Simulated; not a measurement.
# SiH4 (singlet): one geometry, many settings at distance Si1–H5 = 1.610 Å, part 2 of 2

Gaussian basis; the settings change from run to run. The steps go on from the part before.

### Step 7. CCSDT/def2-SVP

in.yaml

```yaml
crystal:
  periodic: [false, false, false]
  atoms:
    - {symbol: Si, position_ang: [-0.002275, 0.002279, 0.002261]}
    - {symbol: H, position_ang: [0.853575, 0.861024, 0.859091]}
    - {symbol: H, position_ang: [-0.861828, -0.852142, 0.859707]}
    - {symbol: H, position_ang: [-0.857003, 0.857813, -0.858890]}
    - {symbol: H, position_ang: [0.928655, -0.930200, -0.922915]}
basis:
  gaussian: {orbitals: def2-SVP, fitting: {mean_field: def2-universal-jkfit}}
magnetization: {spin_polarized: false}
hamiltonian: {xc: {name: PBE0}}
correlation: {method: ccsdt, electrons: valence}
output: {forces: true}
```

Launch:

```
$ dft run in.yaml --threads 1 --pin off --events-out ev --progress --plain --max-ram 2393MiB
```

Standard output:

```text
Functional definition: PBE0
  name "PBE0"
  cite "Adamo & Barone, J. Chem. Phys. 110, 6158 (1999) doi:10.1063/1.478522"
  cite "Perdew, Burke & Ernzerhof, Phys. Rev. Lett. 77, 3865 (1996) doi:10.1103/PhysRevLett.77.3865"
  parent pbe
  parameter a = 0.25
  parameter kappa = 0.804
  parameter beta = 0.06672455060314922
  exchange = (1 - a)*pbe_x(kappa = kappa, mu = beta*pi^2/3) + a*exact_x
  correlation = pbe_c(beta = beta)
200 factors; integrals over basis functions are off by at most 4.1e-1 eV
mean field evaluation 1: about -7936.0377 eV, gradient 5.6e0 eV
mean field evaluation 2: about -7936.0380 eV, gradient 5.6e0 eV
mean field evaluation 4: about -7936.1695 eV, gradient 6.0e-1 eV
mean field evaluation 8: about -7936.1706 eV, gradient 4.7e-4 eV
mean field -7936.17060397 eV, -291.6488903664 hartree, gradient 4.4e-6 eV, S^2 0.000000; 0 other end points of the search recorded, 0 dependent functions left out
5 core orbitals not correlated: weight in the atoms' cores, before any rotation towards them, 1.000 or more for the frozen orbitals, at most 0.000 for the correlated occupied ones
reference -7922.35953376 eV, -291.1413428976 hartree; 4, 4 occupied and 29, 29 virtual orbitals, 200 factors
second order -3.25433160 eV of doubles, -0.12364174 eV of singles
cycle   1  -3.92999988 eV  change   -5.6e-1 eV  update   5.5e-2
cycle   2  -4.19695101 eV  change   -2.7e-1 eV  update   2.0e-2
cycle   3  -4.21332215 eV  change   -1.6e-2 eV  update   5.2e-3
cycle   4  -4.21572425 eV  change   -2.4e-3 eV  update   2.1e-3
cycle   5  -4.21559270 eV  change    1.3e-4 eV  update   5.2e-4
cycle   6  -4.21543381 eV  change    1.6e-4 eV  update   1.5e-4
cycle   7  -4.21552131 eV  change   -8.7e-5 eV  update   3.2e-5
cycle   8  -4.21552284 eV  change   -1.5e-6 eV  update   8.0e-6
cycle   9  -4.21551933 eV  change    3.5e-6 eV  update   2.4e-6
cycle  10  -4.21551935 eV  change   -2.0e-8 eV  update   7.0e-7
the calculation of the forces begins
Total energy: -7926.57505311 eV, -291.2962603763 hartree
Atom 0 at    -0.002275     0.002279     0.002261 Å, force     0.958979    -0.960574    -0.953047 eV/Å
Atom 1 at     0.853575     0.861024     0.859091 Å, force     0.018071    -0.027479    -0.027291 eV/Å
Atom 2 at    -0.861828    -0.852142     0.859707 Å, force     0.027446    -0.018117    -0.027294 eV/Å
Atom 3 at    -0.857003     0.857813    -0.858890 Å, force     0.027418    -0.027460    -0.017904 eV/Å
Atom 4 at     0.928655    -0.930200    -0.922915 Å, force    -1.031914     1.033631     1.025536 eV/Å
Dipole moment:    -0.020906     0.020941     0.020777 e Å
```

Wall time 4.3 s (1 thread of Arm Neoverse V1, shared host).

From the report: correlation -4.2155 eV; T1 0.015; largest double amplitude 0.06. The orbitals are Kohn-Sham ones, so correlation energy and T1 don't compare with those on Hartree-Fock orbitals.

### Step 8. CISD/pcseg-2

Edit in.yaml of step 7 so:

```diff
@@ -9,6 +9,3 @@
 basis:
-  gaussian: {orbitals: def2-SVP, fitting: {mean_field: def2-universal-jkfit}}
-magnetization: {spin_polarized: false}
-hamiltonian: {xc: {name: PBE0}}
-correlation: {method: ccsdt, electrons: valence}
-output: {forces: true}
+  gaussian: {orbitals: pcseg-2}
+correlation: {active_space: {ras: {orbitals: [4, 0, 81], electrons: 8, max_holes: 2, max_particles: 2}, fixed_orbitals: true}}
```

Launched as before.

Standard output:

```text
Functional definition: HF
  name "HF"
  cite "Fock, Z. Phys. 61, 126 (1930) doi:10.1007/BF01340294"
  parent pbe
  exchange = exact_x
  correlation = 0
518 factors; integrals over basis functions are off by at most 1.2e-3 eV
mean field evaluation 1: about -7924.6704 eV, gradient 1.0e1 eV
mean field evaluation 2: about -7924.6777 eV, gradient 1.0e1 eV
mean field evaluation 4: about -7925.3514 eV, gradient 3.4e-1 eV
mean field evaluation 8: about -7925.3520 eV, gradient 1.3e-5 eV
mean field -7925.35202893 eV, -291.2513150665 hartree, gradient 3.5e-6 eV, S^2 0.000000; 0 other end points of the search recorded, 0 dependent functions left out
reference -7925.35202893 eV, -291.2513150665 hartree; 9, 9 occupied and 81, 81 virtual orbitals, 518 factors
state -7929.72833453 eV, -291.4121413311 hartree
Total energy: -7929.72833453 eV, -291.4121413311 hartree
```

Wall time 3.9 s (1 thread of Arm Neoverse V1, shared host); peak memory 0.35 GiB.

From the report: 73,013 determinants.

### Step 9. CCSDT(Q)/B on UHF/6-31G

Edit in.yaml of step 8 so:

```diff
@@ -9,3 +9,6 @@
 basis:
-  gaussian: {orbitals: pcseg-2}
-correlation: {active_space: {ras: {orbitals: [4, 0, 81], electrons: 8, max_holes: 2, max_particles: 2}, fixed_orbitals: true}}
+  gaussian: {orbitals: 6-31G}
+magnetization: {spin_polarized: true, initial_magnetization: 0}
+correlation: {method: ccsdt_q_b, electrons: all, diis_vectors: 1}
+accuracy: high
+scf: {lower_state_search: off}
```

Launched as before.

Standard output:

```text
Functional definition: HF
  name "HF"
  cite "Fock, Z. Phys. 61, 126 (1930) doi:10.1007/BF01340294"
  parent pbe
  exchange = exact_x
  correlation = 0
these checks for a lower state are left out or cut short: stability, starts, cluster_reference, orbital_swaps, neighbouring_geometries, increment
482 factors; integrals over basis functions are off by at most 2.9e-9 eV
mean field evaluation 1: about -7922.8355 eV, gradient 5.1e0 eV
mean field evaluation 2: about -7922.8384 eV, gradient 5.1e0 eV
mean field evaluation 4: about -7923.1346 eV, gradient 1.3e-1 eV
mean field evaluation 8: about -7923.1348 eV, gradient 3.3e-6 eV
mean field -7923.13483542 eV, -291.1698347079 hartree, gradient 1.5e-8 eV, S^2 0.000000; 0 other end points of the search recorded, 0 dependent functions left out
reference -7923.13483542 eV, -291.1698347079 hartree; 9, 9 occupied and 12, 12 virtual orbitals, 482 factors
second order -1.80184059 eV of doubles, -0.00000000 eV of singles
cycle   1  -2.23467966 eV  change   -4.3e-1 eV  update   5.6e-2
cycle   2  -2.48215088 eV  change   -2.5e-1 eV  update   2.4e-2
cycle   3  -2.49084913 eV  change   -8.7e-3 eV  update   4.4e-3
cycle   4  -2.49313979 eV  change   -2.3e-3 eV  update   1.6e-3
cycle   5  -2.49188052 eV  change    1.3e-3 eV  update   4.5e-4
cycle   6  -2.49153762 eV  change    3.4e-4 eV  update   1.5e-4
cycle   7  -2.49124548 eV  change    2.9e-4 eV  update   5.9e-5
cycle   8  -2.49120300 eV  change    4.2e-5 eV  update   2.2e-5
cycle   9  -2.49117198 eV  change    3.1e-5 eV  update   8.4e-6
cycle  10  -2.49117089 eV  change    1.1e-6 eV  update   3.1e-6
cycle  11  -2.49116765 eV  change    3.2e-6 eV  update   1.1e-6
cycle  12  -2.49116764 eV  change    1.1e-8 eV  update   4.4e-7
cycle  13  -2.49116718 eV  change    4.6e-7 eV  update   1.7e-7
cycle  14  -2.49116718 eV  change    1.2e-9 eV  update   7.2e-8
cycle  15  -2.49116712 eV  change    5.7e-8 eV  update   3.1e-8
cycle  16  -2.49116712 eV  change    7.0e-9 eV  update   1.7e-8
cycle  17  -2.49116709 eV  change    2.7e-8 eV  update   1.5e-8
cycle  18  -2.49116708 eV  change    9.3e-9 eV  update   5.5e-9
cycle  19  -2.49116707 eV  change    4.7e-9 eV  update   2.0e-9
cycle  20  -2.49116707 eV  change   2.8e-10 eV  update  5.4e-10
perturbative correction -0.00086737 eV, -0.0000318753 hartree
Total energy: -7925.62686986 eV, -291.2614152846 hartree
Checks for a lower state left out: stability, starts, cluster_reference, orbital_swaps, neighbouring_geometries, increment
```

It took 12 s on 1 thread of Arm Neoverse V1, shared host; peak memory 0.39 GiB.

From the report: ⟨S²⟩ of the determinant 0.000 (pure singlet: 0.00); correlation -2.4920 eV; T1 0.005; largest double amplitude 0.06.

### Step 10. CCSDT(Q)/B on UHF/6-31G

Edit in.yaml of step 9 so:

```diff
@@ -11,4 +11,3 @@
 magnetization: {spin_polarized: true, initial_magnetization: 0}
-correlation: {method: ccsdt_q_b, electrons: all, diis_vectors: 1}
-accuracy: high
-scf: {lower_state_search: off}
+correlation: {method: ccsdt_q_b, electrons: all}
+scf: {omitted_lower_state_checks: [cluster_reference]}
```

Launched as before.

Standard output:

```text
Functional definition: HF
  name "HF"
  cite "Fock, Z. Phys. 61, 126 (1930) doi:10.1007/BF01340294"
  parent pbe
  exchange = exact_x
  correlation = 0
these checks for a lower state are left out or cut short: cluster_reference
462 factors; integrals over basis functions are off by at most 2.8e-8 eV
mean field evaluation 1: about -7922.8357 eV, gradient 5.1e0 eV
mean field evaluation 2: about -7922.8384 eV, gradient 5.1e0 eV
mean field evaluation 4: about -7923.1346 eV, gradient 1.3e-1 eV
mean field evaluation 8: about -7923.1348 eV, gradient 3.2e-6 eV
mean field -7923.13483541 eV, -291.1698347075 hartree, gradient 3.2e-6 eV, S^2 0.000000; 0 other end points of the search recorded, 0 dependent functions left out
reference -7923.13483541 eV, -291.1698347075 hartree; 9, 9 occupied and 12, 12 virtual orbitals, 462 factors
second order -1.80184061 eV of doubles, -0.00000000 eV of singles
cycle   1  -2.23467970 eV  change   -4.3e-1 eV  update   5.6e-2
cycle   2  -2.48215094 eV  change   -2.5e-1 eV  update   2.4e-2
cycle   3  -2.48912847 eV  change   -7.0e-3 eV  update   4.4e-3
cycle   4  -2.49158631 eV  change   -2.5e-3 eV  update   1.4e-3
cycle   5  -2.49119486 eV  change    3.9e-4 eV  update   3.7e-4
cycle   6  -2.49113425 eV  change    6.1e-5 eV  update   7.6e-5
cycle   7  -2.49116156 eV  change   -2.7e-5 eV  update   2.7e-5
cycle   8  -2.49116880 eV  change   -7.2e-6 eV  update   6.3e-6
cycle   9  -2.49116693 eV  change    1.9e-6 eV  update   1.6e-6
perturbative correction -0.00086736 eV, -0.0000318749 hartree
Total energy: -7925.62686969 eV, -291.2614152783 hartree
Checks for a lower state left out: cluster_reference
```

It took 9.5 s on 1 thread of Arm Neoverse V1, shared host; peak memory 0.32 GiB.

From the report: ⟨S²⟩ of the determinant 0.000 (pure singlet: 0.00); correlation -2.4920 eV; T1 0.005; largest double amplitude 0.06.

### Step 11. All runs side by side

Where basis and cores are those of an earlier FCI/6-31G run (-7925.5351 eV), and the state is the same kind, the miss against it is given. † marks a result that the program doubts.

| level | correlated | functions | energy (eV) | from FCI (meV) | time |
| --- | --- | --- | --- | --- | --- |
| BCCD(T) on RHF/aug-cc-pVDZ (beside a point charge) | valence | 63 | -7929.3298 |  | 0.46 s |
| NEVPT4(SD)(12,7)/6-31G † | all | 21 | -7925.4544 |  | 0.85 s |
| CCSD(T) on RHF/6-31G | outside noble gas | 21 | -7925.5251 | 9.9 | 0.3 s |
| CCSDT(Q) on UHF/6-31G | outside noble gas | 21 | -7925.5348 | 0.2 | 2.2 s |
| MRCISD+Q(2,4)/6-31G (beside a point charge, relativity set) | all | 21 | -7940.5090 |  | 0.58 s |
| CCSDT/def2-SVP (on PBE0 orbitals) | valence | 38 | -7926.5751 |  | 4.3 s |
| CISD/pcseg-2 | valence | 90 | -7929.7283 |  | 3.9 s |
| CCSDT(Q)/B on UHF/6-31G | all | 21 | -7925.6269 |  | 12 s |
| CCSDT(Q)/B on UHF/6-31G | all | 21 | -7925.6269 |  | 9.5 s |

### Step 12. Outcome

The summary covers parts 1 to 2.

```
quantity                          value
    runs                              9
quickest    CCSD(T) on RHF/6-31G, 0.3 s
 slowest  CCSDT(Q)/B on UHF/6-31G, 12 s
```

Total energies in different bases, with other cores or another treatment of relativity can't be set against each other. CCSDT(Q)/B on UHF/6-31G took 40 times as long as CCSD(T) on RHF/6-31G; the jobs differ in more than the method. Among the correlated runs with a miss given, it spans +0 to +10 meV.
